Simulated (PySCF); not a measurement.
PySCF input (MN15/def2-TZVPD):

```python
from pyscf import gto, scf, dft

mol = gto.M(
    atom='''
    C    -0.00000000   -0.00000000   -1.08079300
    S     0.00000000    0.00000000    0.40529737
    ''',
    basis='def2-tzvpd',
    charge=1,
    spin=1,
    symmetry='C2v',
    verbose=4,
)

mf = dft.UKS(mol, xc='mn15').density_fit(auxbasis='def2-universal-jkfit')
mf.grids.level = 4
mf.conv_tol = 1e-9
mf.max_cycle = 100
mf.max_memory = 1500
mf.kernel()
if not mf.converged:
    mf = mf.newton()
    mf.kernel(mf.make_rdm1())
mf.analyze()
```

Output:

```
PySCF version 2.14.0

[INPUT] verbose = 4
[INPUT] num. atoms = 2
[INPUT] num. electrons = 21
[INPUT] charge = 1
[INPUT] spin (= nelec alpha-beta = 2S) = 1
[INPUT] symmetry C2v subgroup None
[INPUT] Mole.unit = angstrom
[INPUT] Symbol           X                Y                Z      unit          X                Y                Z       unit  Magmom
[INPUT]  1 C      0.000000000000   0.000000000000  -1.080793000000 AA    0.000000000000   0.000000000000  -2.042402767347 Bohr   0.0
[INPUT]  2 S      0.000000000000   0.000000000000   0.405297370000 AA    0.000000000000   0.000000000000   0.765901028307 Bohr   0.0

nuclear repulsion = 34.1843358074651
point group symmetry = Coov, use subgroup C2v
symmetry origin: [ 0.00000000e+00  0.00000000e+00 -6.87173131e-09]
symmetry axis x: [1. 0. 0.]
symmetry axis y: [0. 1. 0.]
symmetry axis z: [0. 0. 1.]
num. orbitals of irrep A1 = 37
num. orbitals of irrep A2 = 8
num. orbitals of irrep B1 = 19
num. orbitals of irrep B2 = 19
number of shells = 29
number of NR pGTOs = 124
number of NR cGTOs = 83
basis = def2-tzvpd
ecp = {}

******** <class 'pyscf.df.df_jk.DFSymAdaptedUKS'> ********
method = DFSymAdaptedUKS
initial guess = minao
damping factor = 0
level_shift factor = 0
DIIS = <class 'pyscf.scf.diis.CDIIS'>
diis_start_cycle = 1
diis_space = 8
diis_damp = 0
SCF conv_tol = 1e-09
SCF conv_tol_grad = None
SCF max_cycles = 100
direct_scf = False
number electrons alpha = 11  beta = 10
XC library pyscf.dft.libxc version 7.1.2
    S. Lehtola, C. Steigemann, M. J. T. Oliveira, and M. A. L. Marques,  SoftwareX 7, 1–5 (2018)
XC functionals = mn15
    H. S. Yu, X. He, S. L. Li, and D. G. Truhlar,  Chem. Sci. 7, 5032–5051 (2016)
    H. S. Yu, X. He, S. L. Li, and D. G. Truhlar,  Chem. Sci. 7, 5032–5051 (2016)
radial grids:
    Treutler-Ahlrichs [JCP 102, 346 (1995); DOI:10.1063/1.469408] (M4) radial grids

becke partition: Becke, JCP 88, 2547 (1988); DOI:10.1063/1.454033
pruning grids: <function nwchem_prune>
grids dens level: 4
symmetrized grids: C2v
atomic radii adjust function: <function treutler_atomic_radii_adjust>
small_rho_cutoff = 0
Freeze 0 electrons in irreps []
    21 free electrons in irreps A1 A2 B1 B2
Set gradient conv threshold to 3.16228e-05
[...]
beta  HOMO (B1) = -0.699933357517606  LUMO (A1) = -0.454420037056703
  HOMO = -0.699933357518  LUMO = -0.454420037057  gap/eV = 6.68076
Extra cycle  E= -435.665283982281  delta_E= -3.75e-12  |g|= 1e-06  |ddm|= 3.05e-06
converged SCF energy = -435.665283982281  <S^2> = 0.81632986  2S+1 = 2.065265
**** SCF Summaries ****
Total Energy =                        -435.665283982280869
Nuclear Repulsion Energy =              34.184335807465061
One-electron Energy =                 -660.941297408829655
Two-electron Energy =                  191.091677619083754
Two-electron Coulomb Energy =          221.642220373961237
DFT Exchange-Correlation Energy =      -30.550542754877480
HOMO-LUMO gap [eV] =                     6.680757736113596
Wave-function symmetry = A1
alpha occupancy for each irrep:     A1   A2   B1   B2
                                     7    0    2    2
beta  occupancy for each irrep:     A1   A2   B1   B2
                                     6    0    2    2
**** MO energy ****
alpha MO #1 (A1 #1), energy= -88.1845319264941 occ= 1
alpha MO #2 (A1 #2), energy= -10.5197008527816 occ= 1
alpha MO #3 (A1 #3), energy= -8.09494255977107 occ= 1
alpha MO #4 (A1 #4), energy= -6.28237774391004 occ= 1
alpha MO #5 (B1 #1), energy= -6.28057669839654 occ= 1
alpha MO #6 (B2 #1), energy= -6.28057669839654 occ= 1
alpha MO #7 (A1 #5), energy= -1.20734302317945 occ= 1
alpha MO #8 (A1 #6), energy= -0.878518416809552 occ= 1
alpha MO #9 (A1 #7), energy= -0.738763115699722 occ= 1
alpha MO #10 (B1 #2), energy= -0.714370922101116 occ= 1
alpha MO #11 (B2 #2), energy= -0.714370922101113 occ= 1
alpha MO #12 (B1 #3), energy= -0.372546496419325 occ= 0
alpha MO #13 (B2 #3), energy= -0.372546496419321 occ= 0
alpha MO #14 (A1 #8), energy= -0.154351341758666 occ= 0
alpha MO #15 (A1 #9), energy= -0.105208834850266 occ= 0
alpha MO #16 (B1 #4), energy= -0.0756225938137298 occ= 0
alpha MO #17 (B2 #4), energy= -0.0756225938137263 occ= 0
alpha MO #18 (A1 #10), energy= -0.0570520640922954 occ= 0
alpha MO #19 (A1 #11), energy= -0.0540155144878592 occ= 0
alpha MO #20 (A2 #1), energy= -0.0540005974970098 occ= 0
alpha MO #21 (A1 #12), energy= -0.0232705668721671 occ= 0
alpha MO #22 (B1 #5), energy= 0.0348201465962443 occ= 0
alpha MO #23 (B2 #5), energy= 0.0348201465962514 occ= 0
alpha MO #24 (B1 #6), energy= 0.0576160157925099 occ= 0
alpha MO #25 (B2 #6), energy= 0.0576160157925134 occ= 0
alpha MO #26 (A1 #13), energy= 0.0743360474299877 occ= 0
alpha MO #27 (A1 #14), energy= 0.122322698745151 occ= 0
alpha MO #28 (A2 #2), energy= 0.122365638857744 occ= 0
alpha MO #29 (B1 #7), energy= 0.151618949866926 occ= 0
alpha MO #30 (B2 #7), energy= 0.151618949866926 occ= 0
alpha MO #31 (A1 #15), energy= 0.155443563803638 occ= 0
alpha MO #32 (A1 #16), energy= 0.166806885174484 occ= 0
alpha MO #33 (A1 #17), energy= 0.215129026422932 occ= 0
alpha MO #34 (A1 #18), energy= 0.255403601653082 occ= 0
alpha MO #35 (A2 #3), energy= 0.255448622328361 occ= 0
alpha MO #36 (B1 #8), energy= 0.288939742087831 occ= 0
alpha MO #37 (B2 #8), energy= 0.288939742087846 occ= 0
alpha MO #38 (A1 #19), energy= 0.37813689948786 occ= 0
alpha MO #39 (B1 #9), energy= 0.3807546388696 occ= 0
alpha MO #40 (B2 #9), energy= 0.380754638869717 occ= 0
alpha MO #41 (A1 #20), energy= 0.547330105830472 occ= 0
alpha MO #42 (A1 #21), energy= 0.617889462244396 occ= 0
alpha MO #43 (A2 #4), energy= 0.617900101548639 occ= 0
alpha MO #44 (B1 #10), energy= 0.736591177306273 occ= 0
alpha MO #45 (B2 #10), energy= 0.736591177306276 occ= 0
alpha MO #46 (A1 #22), energy= 0.817735261084369 occ= 0
alpha MO #47 (A1 #23), energy= 0.863950299753736 occ= 0
alpha MO #48 (A1 #24), energy= 1.1717404593263 occ= 0
alpha MO #49 (B1 #11), energy= 1.23936643019403 occ= 0
alpha MO #50 (B2 #11), energy= 1.23936643019404 occ= 0
alpha MO #51 (B1 #12), energy= 1.26189693089631 occ= 0
alpha MO #52 (B2 #12), energy= 1.26189693089631 occ= 0
alpha MO #53 (A1 #25), energy= 1.27790247151648 occ= 0
alpha MO #54 (A2 #5), energy= 1.27790906471906 occ= 0
alpha MO #55 (A1 #26), energy= 1.30076187965152 occ= 0
alpha MO #56 (B1 #13), energy= 1.32902650214679 occ= 0
alpha MO #57 (B2 #13), energy= 1.32902650214679 occ= 0
alpha MO #58 (A1 #27), energy= 1.38604954194828 occ= 0
alpha MO #59 (A2 #6), energy= 1.38605015961574 occ= 0
alpha MO #60 (A1 #28), energy= 1.47061790308783 occ= 0
alpha MO #61 (B1 #14), energy= 1.60067072054968 occ= 0
alpha MO #62 (B2 #14), energy= 1.60067072054971 occ= 0
alpha MO #63 (B1 #15), energy= 1.84865008699717 occ= 0
alpha MO #64 (B2 #15), energy= 1.8486500869972 occ= 0
alpha MO #65 (A1 #29), energy= 1.90077361133479 occ= 0
alpha MO #66 (B1 #16), energy= 2.28194425697012 occ= 0
alpha MO #67 (B2 #16), energy= 2.28194425697013 occ= 0
alpha MO #68 (A1 #30), energy= 2.32786948737735 occ= 0
alpha MO #69 (A2 #7), energy= 2.52759560799173 occ= 0
alpha MO #70 (A1 #31), energy= 2.52759798460339 occ= 0
alpha MO #71 (A2 #8), energy= 2.65191545384799 occ= 0
alpha MO #72 (A1 #32), energy= 2.65191705717522 occ= 0
alpha MO #73 (B1 #17), energy= 2.69737575211 occ= 0
alpha MO #74 (B2 #17), energy= 2.69737575211001 occ= 0
alpha MO #75 (A1 #33), energy= 2.93416976721905 occ= 0
alpha MO #76 (B1 #18), energy= 3.12301083418805 occ= 0
alpha MO #77 (B2 #18), energy= 3.12301083418803 occ= 0
alpha MO #78 (A1 #34), energy= 3.54727832463975 occ= 0
alpha MO #79 (B1 #19), energy= 8.24621010759939 occ= 0
alpha MO #80 (B2 #19), energy= 8.24621010759944 occ= 0
alpha MO #81 (A1 #35), energy= 8.7057185801149 occ= 0
alpha MO #82 (A1 #36), energy= 19.8088724304534 occ= 0
alpha MO #83 (A1 #37), energy= 20.545648703625 occ= 0
beta  MO #1 (A1 #1), energy= -88.1853662019993 occ= 1
beta  MO #2 (A1 #2), energy= -10.5070827700788 occ= 1
beta  MO #3 (A1 #3), energy= -8.0956925595502 occ= 1
beta  MO #4 (B1 #1), energy= -6.28236584793855 occ= 1
beta  MO #5 (B2 #1), energy= -6.28236584793856 occ= 1
beta  MO #6 (A1 #4), energy= -6.28103246232858 occ= 1
beta  MO #7 (A1 #5), energy= -1.19401869066188 occ= 1
beta  MO #8 (A1 #6), energy= -0.844149956194396 occ= 1
beta  MO #9 (B1 #2), energy= -0.699933357517606 occ= 1
beta  MO #10 (B2 #2), energy= -0.699933357517606 occ= 1
beta  MO #11 (A1 #7), energy= -0.454420037056703 occ= 0
beta  MO #12 (B1 #3), energy= -0.336825528474325 occ= 0
beta  MO #13 (B2 #3), energy= -0.336825528474323 occ= 0
beta  MO #14 (A1 #8), energy= -0.152770755114958 occ= 0
beta  MO #15 (A1 #9), energy= -0.0977982066488003 occ= 0
beta  MO #16 (B1 #4), energy= -0.0749040308354587 occ= 0
beta  MO #17 (B2 #4), energy= -0.0749040308354569 occ= 0
beta  MO #18 (A1 #10), energy= -0.0621494188528793 occ= 0
beta  MO #19 (A2 #1), energy= -0.0621330371949875 occ= 0
[...]
```
